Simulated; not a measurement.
According to DFT-r²SCAN+D4 with PAW potentials, HgBr in the tetragonal phase (I4/mmm; Hg on 4e, Br on 4e) relaxes to a = 4.668 Å, c = 11.264 Å. Against the elements it lies at -0.50 eV/atom, with no fitted shifts.

It is gapped at this level: 2.33 eV (indirect). The screened hybrid HSE06 puts the gap at 2.89 eV. Gap from r²SCAN+D4 with spin–orbit coupling: 2.32 eV. The electron mass is 0.16, 0.91, 0.91 mₑ (principal values). The hole mass is 0.52, 0.62, 6.9 mₑ (principal values).

The bulk modulus is 18.1 GPa. Bader charges are Hg +0.45, Br -0.45 e.

Measured, for comparison: ΔH_f (eV/atom) -0.53 [room temperature; 298 K; as given in Amanda Wang, Ryan Kingsbury, Matthew McDermott et al., Scientific Reports (2021), doi:10.1038/s41598-021-94550-5] against -0.50. The calculation is for a static lattice.

The workflow started from a Materials Project entry (that database holds measured and hypothetical structures alike); the Crystallography Open Database files this formula in space group No. 139, but the cells were not matched. Its standing as an ambient phase is unchecked. The r²SCAN+D4 relaxation kept the symmetry of its start; whether a distortion lowers the energy is not shown. The references are the lowest solids computed at this level, not always the standard phases. Scalar-relativistic: spin–orbit coupling is off unless named, which matters more the heavier the elements.

Potentials: the later of the program's two PAW sets.
